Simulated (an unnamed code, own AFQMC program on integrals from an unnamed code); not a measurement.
# CH₂Si (singlet): quantum Monte Carlo beside coupled cluster at distance Si1–C2 = 1.352 Å, cc-pVDZ

How near does AFQMC come to the top of the ladder for CH₂Si (singlet)?

Program: unnamed code, Gaussian basis, and an in-house AFQMC program on its integrals; all values are calculated. Level of theory: cc-pVDZ, frozen cores. These are calculated values, not measurements.

To be run: PBE (unrestricted); r2SCAN (unrestricted); PBE0 (unrestricted); B3LYP (unrestricted); wB97M-V (unrestricted); B2PLYP (unrestricted); CCSD(T) on RHF; CCSDT(Q) on RHF; Phaseless AFQMC, CISD trial on RHF; Phaseless AFQMC, single-determinant trial on RHF; Free-projection AFQMC, CISD trial on RHF; Phaseless AFQMC, CISD trial on RHF; Free-projection AFQMC, CID trial on RHF; UHF.

5 further runs of the same task are left out: 5 that didn't finish.

## 1. The geometry

The geometry derives from a PBE0/def2-TZVP stationary point (not a proven minimum). One bond is set to the value named and the two fragments are kept rigid.

4 atoms, charge 0, spin multiplicity 1.

Atoms are counted from 1 here; the program's logs count them from 0.

Bond lengths: Si1–C2 1.352 Å, C2–H3 1.090 Å, C2–H4 1.090 Å. Angles: Si1–C2–H3 123.5°, Si1–C2–H4 123.5°, H3–C2–H4 113.0°.

## 2. PBE (unrestricted)

The input, in.yaml:

```yaml
crystal:
  periodic: [false, false, false]
  atoms:
    - {symbol: Si, position_ang: [0.000000, 0.000000, 0.479117]}
    - {symbol: C, position_ang: [0.000000, 0.000000, -0.872883]}
    - {symbol: H, position_ang: [0.000000, -0.909276, -1.474451]}
    - {symbol: H, position_ang: [0.000000, 0.909276, -1.474451]}
basis:
  gaussian: {orbitals: cc-pVDZ}
magnetization: {spin_polarized: true, initial_magnetization: 0}
hamiltonian: {xc: {name: PBE}}
output: {orbitals: {seedname: orbitals}}
```

Launch:

```sh
dft run in.yaml --threads 1 --pin off --events-out ev --progress --plain --max-ram 1382MiB
```

The log of the run:

```text
Functional definition: PBE
  name "PBE"
  cite "Perdew, Burke & Ernzerhof, Phys. Rev. Lett. 77, 3865 (1996) doi:10.1103/PhysRevLett.77.3865"
  parent pbe
  parameter kappa = 0.804
  parameter beta = 0.06672455060314922
  exchange = pbe_x(kappa = kappa, mu = beta*pi^2/3)
  correlation = pbe_c(beta = beta)
534 factors; their error is unknown
mean field evaluation 1: about -8921.4664 eV, gradient 5.2e1 eV
mean field evaluation 2: about -8862.6939 eV, gradient 8.3e1 eV
mean field evaluation 4: about -8934.3384 eV, gradient 8.5e0 eV
mean field evaluation 8: about -8934.9289 eV, gradient 2.4e-2 eV
mean field evaluation 16: about -8933.5664 eV, gradient 5.2e0 eV
mean field -8934.91657679 eV, -328.3521278931 hartree, gradient 2.1e-5 eV, S^2 0.000000; 1 other end points of the search recorded, 0 dependent functions left out
reference -8934.91660171 eV, -328.3521288090 hartree; 11, 11 occupied and 31, 31 virtual orbitals, 534 factors
Total energy: -8934.91660171 eV, -328.3521288090 hartree
```

It took 0.63 s on 1 thread of AMD EPYC 7R13 (Zen 3), shared host.

From the report: ⟨S²⟩ of the determinant 0.000 (pure singlet: 0.00).

## 3. r2SCAN (unrestricted)

Changes to in.yaml since step 2:

```diff
@@ -10,3 +10,2 @@
 magnetization: {spin_polarized: true, initial_magnetization: 0}
-hamiltonian: {xc: {name: PBE}}
-output: {orbitals: {seedname: orbitals}}
+hamiltonian: {xc: {name: r2SCAN}}
```

Launched as before.

The log of the run:

```text
Functional definition: r2SCAN
  name "r2SCAN"
  cite "Furness, Kaplan, Ning, Perdew & Sun, J. Phys. Chem. Lett. 11, 8208 (2020) doi:10.1021/acs.jpclett.0c02405"
  cite "Furness, Kaplan, Ning, Perdew & Sun, J. Phys. Chem. Lett. 11, 9248 (2020) doi:10.1021/acs.jpclett.0c03077"
  parent r2scan
  parameter k0 = 0.174
  parameter k1 = 0.065
  parameter a1 = 4.9479
  exchange = r2scan_x(k0 = k0, k1 = k1, a1 = a1)
  correlation = r2scan_c
534 factors; their error is unknown
mean field evaluation 1: about -8927.8975 eV, gradient 4.7e1 eV
mean field evaluation 2: about -8902.4482 eV, gradient 7.1e1 eV
mean field evaluation 4: about -8938.8686 eV, gradient 4.6e0 eV
mean field evaluation 8: about -8939.0117 eV, gradient 6.9e-3 eV
mean field evaluation 16: about -8938.9802 eV, gradient 4.6e-1 eV
mean field -8939.01169754 eV, -328.5026208049 hartree, gradient 3.8e-6 eV, S^2 0.000000; 1 other end points of the search recorded, 0 dependent functions left out
reference -8939.01170547 eV, -328.5026210961 hartree; 11, 11 occupied and 31, 31 virtual orbitals, 534 factors
Total energy: -8939.01170547 eV, -328.5026210961 hartree
```

Wall time 1.3 s (1 thread of AMD EPYC 7R13 (Zen 3), shared host).

From the report: ⟨S²⟩ of the determinant 0.000 (pure singlet: 0.00).

## 4. PBE0 (unrestricted)

Changes to in.yaml since step 3:

```diff
@@ -10,2 +10,3 @@
 magnetization: {spin_polarized: true, initial_magnetization: 0}
-hamiltonian: {xc: {name: r2SCAN}}
+hamiltonian: {xc: {name: PBE0}}
+output: {orbitals: {seedname: orbitals}}
```

Launched as before.

The log of the run:

```text
Functional definition: PBE0
  name "PBE0"
  cite "Adamo & Barone, J. Chem. Phys. 110, 6158 (1999) doi:10.1063/1.478522"
  cite "Perdew, Burke & Ernzerhof, Phys. Rev. Lett. 77, 3865 (1996) doi:10.1103/PhysRevLett.77.3865"
  parent pbe
  parameter a = 0.25
  parameter kappa = 0.804
  parameter beta = 0.06672455060314922
  exchange = (1 - a)*pbe_x(kappa = kappa, mu = beta*pi^2/3) + a*exact_x
  correlation = pbe_c(beta = beta)
402 factors; integrals over basis functions are off by at most 9.6e-4 eV
mean field evaluation 1: about -8926.8272 eV, gradient 4.3e1 eV
mean field evaluation 2: about -8915.2727 eV, gradient 5.6e1 eV
mean field evaluation 4: about -8935.7595 eV, gradient 2.0e0 eV
mean field evaluation 8: about -8935.8502 eV, gradient 4.6e-2 eV
mean field evaluation 16: about -8935.8503 eV, gradient 8.3e-5 eV
mean field -8935.85026322 eV, -328.3864402366 hartree, gradient 1.9e-5 eV, S^2 0.000000; 1 other end points of the search recorded, 0 dependent functions left out
reference -8935.85028242 eV, -328.3864409422 hartree; 11, 11 occupied and 31, 31 virtual orbitals, 402 factors
Total energy: -8935.85028242 eV, -328.3864409422 hartree
```

Wall time 0.81 s (1 thread of AMD EPYC 7R13 (Zen 3), shared host).

From the report: ⟨S²⟩ of the determinant 0.000 (pure singlet: 0.00).

## 5. B3LYP (unrestricted)

Changes to in.yaml since step 4:

```diff
@@ -10,3 +10,2 @@
 magnetization: {spin_polarized: true, initial_magnetization: 0}
-hamiltonian: {xc: {name: PBE0}}
-output: {orbitals: {seedname: orbitals}}
+hamiltonian: {xc: {name: B3LYP}}
```

Same command.

The log of the run, shortened:

```text
Functional definition: B3LYP
  name "B3LYP"
  cite "Stephens, Devlin, Chabalowski & Frisch, J. Phys. Chem. 98, 11623 (1994) doi:10.1021/j100096a001"
  cite "Becke, Phys. Rev. A 38, 3098 (1988) doi:10.1103/PhysRevA.38.3098"
  cite "Lee, Yang & Parr, Phys. Rev. B 37, 785 (1988) doi:10.1103/PhysRevB.37.785"
  cite "Vosko, Wilk & Nusair, Can. J. Phys. 58, 1200 (1980) doi:10.1139/p80-159"
[...]
402 factors; integrals over basis functions are off by at most 9.6e-4 eV
[...]
mean field -8941.18202421 eV, -328.5823788390 hartree, gradient 4.2e-5 eV, S^2 0.000000; 0 other end points of the search recorded, 0 dependent functions left out
reference -8941.18219818 eV, -328.5823852323 hartree; 11, 11 occupied and 31, 31 virtual orbitals, 402 factors
Total energy: -8941.18219818 eV, -328.5823852323 hartree
```

It took 0.72 s on 1 thread of AMD EPYC 7R13 (Zen 3), shared host.

From the report: ⟨S²⟩ of the determinant 0.000 (pure singlet: 0.00).

## 6. wB97M-V (unrestricted)

Changes to in.yaml since step 5:

```diff
@@ -10,2 +10,3 @@
 magnetization: {spin_polarized: true, initial_magnetization: 0}
-hamiltonian: {xc: {name: B3LYP}}
+hamiltonian: {xc: {name: wB97M-V}}
+output: {orbitals: {seedname: orbitals}}
```

Same command.

The log of the run, shortened:

```text
Functional definition: wB97M-V
  name "wB97M-V"
  cite "Mardirossian & Head-Gordon, J. Chem. Phys. 144, 214110 (2016) doi:10.1063/1.4952647"
  cite "Becke, J. Chem. Phys. 107, 8554 (1997) doi:10.1063/1.475007"
  cite "Vydrov & Van Voorhis, J. Chem. Phys. 133, 244103 (2010) doi:10.1063/1.3521275"
  # Of w^i u^j: cxij and so on, Table III.
[...]
  gx(w, u) = 1 - cx + cx01*u + cx10*w
  gss(w, u) = css00 + css04*u^4 + css10*w + css20*w^2 + css43*w^4*u^3
  gos(w, u) = cos00 + cos10*w + (cos20 + cos21*u)*w^2 + (cos60 + cos61*u)*w^6
[...]
      + integral(e_c_pw_mod_opposite_spin*gos(b97_w_opposite, b97_u_opposite)) + vv10(b, c)
402 factors; integrals over basis functions are off by at most 9.6e-4 eV
142 factors; integrals over basis functions are off by at most 5.2e-6 eV
[...]
mean field -8939.61770437 eV, -328.5248911451 hartree, gradient 8.0e-5 eV, S^2 0.000000; 0 other end points of the search recorded, 0 dependent functions left out
reference -8939.61773344 eV, -328.5248922133 hartree; 11, 11 occupied and 31, 31 virtual orbitals, 402 factors
Total energy: -8939.61773344 eV, -328.5248922133 hartree
```

Run time: 2.8 s. Hardware: 1 thread of AMD EPYC 7R13 (Zen 3), shared host.

From the report: ⟨S²⟩ of the determinant 0.000 (pure singlet: 0.00).

## 7. B2PLYP (unrestricted)

Changes to in.yaml since step 6:

```diff
@@ -10,3 +10,3 @@
 magnetization: {spin_polarized: true, initial_magnetization: 0}
-hamiltonian: {xc: {name: wB97M-V}}
-output: {orbitals: {seedname: orbitals}}
+hamiltonian: {xc: {name: B2PLYP}}
+correlation: {electrons: outside_noble_gas}
```

The command is unchanged.

The log of the run, shortened:

```text
Functional definition: B2PLYP
  name "B2PLYP"
  cite "Grimme, J. Chem. Phys. 124, 034108 (2006) doi:10.1063/1.2148954"
  cite "Becke, Phys. Rev. A 38, 3098 (1988) doi:10.1103/PhysRevA.38.3098"
  cite "Lee, Yang & Parr, Phys. Rev. B 37, 785 (1988) doi:10.1103/PhysRevB.37.785"
[...]
402 factors; integrals over basis functions are off by at most 9.6e-4 eV
[...]
mean field -8933.97084430 eV, -328.3173728650 hartree, gradient 5.6e-6 eV, S^2 0.000000; 2 other end points of the search recorded, 0 dependent functions left out
6 core orbitals not correlated: weight in the atoms' cores, before any rotation towards them, 1.000 or more for the frozen orbitals, at most 0.000 for the correlated occupied ones
reference -8933.97095677 eV, -328.3173769983 hartree; 5, 5 occupied and 31, 31 virtual orbitals, 402 factors
second order -7.10258810 eV of doubles, -0.00000000 eV of singles
Total energy: -8935.88865556 eV, -328.3878511288 hartree
```

Run time: 1 s. Hardware: 1 thread of AMD EPYC 7R13 (Zen 3), shared host.

From the report: ⟨S²⟩ of the determinant 0.000 (pure singlet: 0.00).

## 8. CCSD(T) on RHF

Changes to in.yaml since step 7:

```diff
@@ -9,4 +9,3 @@
   gaussian: {orbitals: cc-pVDZ}
-magnetization: {spin_polarized: true, initial_magnetization: 0}
-hamiltonian: {xc: {name: B2PLYP}}
-correlation: {electrons: outside_noble_gas}
+magnetization: {spin_polarized: false}
+correlation: {method: ccsd_t, electrons: outside_noble_gas, hamiltonian_folder: ham}
```

Launched as before.

The log of the run, shortened:

```text
Functional definition: HF
  name "HF"
  cite "Fock, Z. Phys. 61, 126 (1930) doi:10.1007/BF01340294"
  parent pbe
[...]
402 factors; integrals over basis functions are off by at most 9.6e-4 eV
[...]
mean field -8917.87232441 eV, -327.7257631712 hartree, gradient 1.6e-6 eV, S^2 0.000000; 0 other end points of the search recorded, 0 dependent functions left out
6 core orbitals not correlated: weight in the atoms' cores, before any rotation towards them, 1.000 or more for the frozen orbitals, at most 0.000 for the correlated occupied ones
reference -8917.87232441 eV, -327.7257631712 hartree; 5, 5 occupied and 31, 31 virtual orbitals, 402 factors
second order -5.70604899 eV of doubles, -0.00000000 eV of singles
cycle   1  -6.19662779 eV  change   -4.9e-1 eV  update   6.6e-2
[...]
cycle   9  -6.45427839 eV  change    2.9e-6 eV  update   4.2e-6
perturbative correction -0.20876330 eV, -0.0076719098 hartree
Total energy: -8924.53536611 eV, -327.9706254371 hartree
```

Wall time 0.33 s (1 thread of AMD EPYC 7R13 (Zen 3), shared host).

From the report: correlation -6.6630 eV; T1 0.012; largest double amplitude 0.10.

This run also writes the integrals to the folder ham.

## 9. CCSDT(Q) on RHF

Changes to in.yaml since step 8:

```diff
@@ -10,2 +10,2 @@
 magnetization: {spin_polarized: false}
-correlation: {method: ccsd_t, electrons: outside_noble_gas, hamiltonian_folder: ham}
+correlation: {method: ccsdt_q, electrons: outside_noble_gas}
```

Launched as before.

The log of the run, shortened:

```text
Functional definition: HF
  name "HF"
  cite "Fock, Z. Phys. 61, 126 (1930) doi:10.1007/BF01340294"
  parent pbe
[...]
791 factors; integrals over basis functions are off by at most 1.9e-7 eV
[...]
mean field -8917.87241517 eV, -327.7257665063 hartree, gradient 1.6e-6 eV, S^2 0.000000; 0 other end points of the search recorded, 0 dependent functions left out
6 core orbitals not correlated: weight in the atoms' cores, before any rotation towards them, 1.000 or more for the frozen orbitals, at most 0.000 for the correlated occupied ones
reference -8917.87241517 eV, -327.7257665063 hartree; 5, 5 occupied and 31, 31 virtual orbitals, 791 factors
second order -5.70607744 eV of doubles, -0.00000000 eV of singles
cycle   1  -6.19663044 eV  change   -4.9e-1 eV  update   7.7e-2
[...]
cycle  15  -6.68296827 eV  change    6.4e-8 eV  update   1.2e-7
perturbative correction -0.01548548 eV, -0.0005690810 hartree
Total energy: -8924.57086892 eV, -327.9719301412 hartree
```

Run time: 2.4 s. Hardware: 1 thread of AMD EPYC 7R13 (Zen 3), shared host.

From the report: correlation -6.6985 eV; T1 0.013; largest double amplitude 0.11.

## 10. Phaseless AFQMC, CISD trial on RHF

It reads the integrals that the CCSD(T) run on this determinant wrote.

Launch:

```sh
afqmc ham --method phaseless --trial cisd --walkers 70 --populations 1 --least-time 40 --time-step 0.005 --steps-per-block 50 --equilibration-blocks 28 --max-blocks 300 --target-error 0.00038 --factor-cut 1e-05 --seed 2840 --release-times 0.24,0.51,0.99,1.62,2.4 --release-step 0.03 --release-every 4 --taylor-order 6
```

The log of the run:

```text
orbitals 36  electrons 5 5  factors 287 of 402
reference energy -327.72576317 Eh
CCSD correlation -0.23719023 Eh in 9 cycles, weight of the determinant in the CISD state 0.8801
energy of the start -327.962953 Eh
 block  time / (1/Eh)  mean weight  energy / Eh
     1     0.250  1.0014  -327.959651
     2     0.500  0.9998  -327.961536
     3     0.750  1.0030  -327.964283
     4     1.000  1.0004  -327.966701
     5     1.250  1.0009  -327.968037
     6     1.500  0.9989  -327.966172
     7     1.750  1.0003  -327.965215
     8     2.000  0.9992  -327.970591
     9     2.250  1.0002  -327.967761
    10     2.500  1.0018  -327.968488
    15     3.750  0.9977  -327.967769
    22     5.500  0.9998  -327.971479
    29     7.250  0.9992  -327.968352
    36     9.000  0.9987  -327.972580
    43    10.750  0.9997  -327.966483
    50    12.500  1.0005  -327.967334
    57    14.250  0.9962  -327.977802
    64    16.000  0.9991  -327.973849
    71    17.750  0.9982  -327.969371
    78    19.500  0.9992  -327.971312
    85    21.250  0.9999  -327.974185
    92    23.000  1.0005  -327.976168
    99    24.750  0.9977  -327.964166
   106    26.500  0.9976  -327.965928
   113    28.250  0.9985  -327.968564
   120    30.000  0.9991  -327.976367
   127    31.750  0.9992  -327.970233
   134    33.500  0.9974  -327.968122
   141    35.250  1.0017  -327.969848
   148    37.000  1.0034  -327.973508
   155    38.750  0.9993  -327.976606
   162    40.500  1.0011  -327.972338
   169    42.250  1.0001  -327.968043
   176    44.000  1.0028  -327.970832
   183    45.750  1.0007  -327.976492
   190    47.500  0.9976  -327.965486
   197    49.250  1.0011  -327.974774
   204    51.000  1.0002  -327.977231
   211    52.750  1.0013  -327.974480
   218    54.500  1.0001  -327.970611
   225    56.250  0.9972  -327.980363
   232    58.000  0.9991  -327.971163
   239    59.750  0.9991  -327.968893
   246    61.500  0.9997  -327.967421
   253    63.250  1.0005  -327.972047
   260    65.000  1.0006  -327.968610
   267    66.750  1.0019  -327.963267
   274    68.500  0.9996  -327.974634
   281    70.250  0.9998  -327.969028
   288    72.000  1.0000  -327.966846
   295    73.750  1.0005  -327.969073
blocks merged  error / Eh  count
     1  0.000242  270
     2  0.000300  135
     4  0.000362  67
     8  0.000372  33
    16  0.000304  16
    32  0.000345  8
released: time / (1/Eh)  energy / Eh  error  mean overlap
  0.24  -327.971467  0.000534  1.0069
  0.51  -327.971757  0.000408  1.0042
  0.99  -327.972071  0.000478  1.0005
  1.62  -327.971805  0.000447  1.0137
  2.40  -327.972251  0.000574  1.0112
energy -327.971251 +/- 0.000372 Eh
```

Energy -8924.5524 ± 0.0101 eV. Caveats: constraint bias not in the error.

## 11. Phaseless AFQMC, single-determinant trial on RHF

It reads the integrals that the CCSD(T) run on this determinant wrote.

Launch:

```sh
afqmc ham --method phaseless --trial hf --walkers 140 --populations 1 --least-time 40 --time-step 0.005 --steps-per-block 20 --equilibration-blocks 112 --max-blocks 600 --target-error 0.00114 --factor-cut 1e-05 --seed 4079 --taylor-order 6
```

The log of the run:

```text
orbitals 36  electrons 5 5  factors 287 of 402
reference energy -327.72576317 Eh
CCSD correlation -0.23719023 Eh in 9 cycles, weight of the determinant in the CISD state 0.8801
energy of the start -327.725763 Eh
 block  time / (1/Eh)  mean weight  energy / Eh
     1     0.100  1.0011  -327.775144
     2     0.200  1.0013  -327.813428
     3     0.300  1.0019  -327.846000
     4     0.400  1.0014  -327.860726
     5     0.500  1.0007  -327.866688
     6     0.600  1.0019  -327.881442
     7     0.700  1.0011  -327.896457
     8     0.800  1.0004  -327.910339
     9     0.900  1.0006  -327.916987
    10     1.000  1.0010  -327.941300
    18     1.800  1.0025  -327.965770
    35     3.500  1.0008  -327.960601
    52     5.200  1.0003  -327.988879
    69     6.900  1.0006  -327.980492
    86     8.600  1.0003  -327.975803
   103    10.300  0.9972  -327.979564
   120    12.000  0.9996  -327.969257
   137    13.700  1.0006  -327.969349
   154    15.400  1.0006  -327.963415
   171    17.100  0.9992  -327.947816
   188    18.800  0.9986  -327.987703
   205    20.500  0.9998  -327.972989
   222    22.200  0.9998  -327.989849
   239    23.900  0.9999  -327.978695
   256    25.600  0.9994  -327.984691
   273    27.300  0.9994  -327.994245
   290    29.000  0.9995  -327.964124
   307    30.700  1.0006  -327.964908
   324    32.400  0.9985  -327.977676
   341    34.100  1.0009  -327.997252
   358    35.800  0.9990  -327.968116
   375    37.500  0.9993  -327.957888
   392    39.200  1.0000  -327.982325
   409    40.900  0.9984  -327.984868
   426    42.600  0.9989  -327.963843
   443    44.300  1.0004  -327.971926
   460    46.000  0.9977  -328.004459
   477    47.700  0.9989  -327.986437
   494    49.400  1.0008  -327.986275
   511    51.100  1.0003  -327.995864
   528    52.800  0.9999  -327.952717
   545    54.500  1.0009  -327.995072
   562    56.200  0.9991  -327.962682
   579    57.900  0.9976  -327.980526
   596    59.600  1.0020  -327.986970
   613    61.300  1.0005  -327.978760
   630    63.000  0.9984  -327.957751
   647    64.700  1.0002  -327.966154
   664    66.400  0.9992  -327.984134
   681    68.100  0.9993  -328.008114
   698    69.800  0.9992  -327.991686
blocks merged  error / Eh  count
     1  0.000811  600
     2  0.001031  300
     4  0.001323  150
     8  0.001619  75
    16  0.001950  37
    32  0.001949  18
    64  0.001748  9
energy -327.977849 +/- 0.001950 Eh
```

Energy -8924.7319 ± 0.0531 eV. Caveats: constraint bias not in the error; error above the target.

## 12. Free-projection AFQMC, CISD trial on RHF

It reads the integrals that the CCSD(T) run on this determinant wrote.

Launch:

```sh
afqmc ham --method free --trial cisd --walkers 70 --time-step 0.03 --max-blocks 80 --target-error 0.00038 --factor-cut 1e-05 --seed 2082 --times 0,0.21,0.42,0.81,1.2,1.8,2.4,3 --taylor-order 8
```

The log of the run:

```text
orbitals 36  electrons 5 5  factors 287 of 402
reference energy -327.72576317 Eh
CCSD correlation -0.23719023 Eh in 9 cycles, weight of the determinant in the CISD state 0.8801
repeat  energy at the last time / Eh  error
    10  -327.971852  0.000980
    20  -327.972718  0.001042
    30  -327.972620  0.000841
    40  -327.972596  0.000659
    50  -327.972256  0.000593
    60  -327.971848  0.000525
    70  -327.972023  0.000473
    80  -327.972163  0.000450
time / (1/Eh)  energy / Eh  error  mean overlap
  0.00  -327.963087  0.000284  1.1367
  0.21  -327.967311  0.000269  1.1331
  0.42  -327.969142  0.000248  1.1279
  0.81  -327.970490  0.000306  1.1353
  1.20  -327.971458  0.000352  1.1266
  1.80  -327.971326  0.000340  1.1416
  2.40  -327.971569  0.000395  1.1245
  3.00  -327.972163  0.000450  1.1194
energy -327.972163 +/- 0.000450 Eh
```

Energy -8924.5772 ± 0.0123 eV. Caveats: remainder of the start not in the error.

(Part 1 of 2 ends here.)
